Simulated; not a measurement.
With DFT-LDA with PAW potentials, Na in the bcc (W type) structure (Im-3m) relaxes to a = 4.053 Å.

Electronic character: metallic (no gap).

The bulk modulus is 9.1 GPa. The relaxed-ion elastic constants in GPa are C11 = 10.2, C12 = 8.6, C44 = 7.0. The elastic constants imply a Debye temperature near 171 K.

Measured, for comparison: a (Å) 4.214 [static lattice; 0 K; as given in Daniel Mejia-Rodriguez, S. B. Trickey, Physical review. B. (2018), arXiv:1807.09216] against 4.053; B₀ (GPa) 7.9 [static lattice; 0 K; as given in Daniel Mejia-Rodriguez, S. B. Trickey, Physical review. B. (2018), arXiv:1807.09216] against 9.1; C11 (GPa) 8.2 [temperature not stated; as given in arXiv:1601.06701] against 10.2. The calculation is for a static lattice.

The cell was relaxed with LDA under the symmetry of its start. As this level gives no gap, shear constants depend on the k-mesh and smearing (Fermi–Dirac, 0.1 eV here).

Potentials: the earlier of the program's two PAW sets. The files were generated under PBE; for other functionals the program regenerates the frozen cores, and for LDA and PBEsol the local potential too.
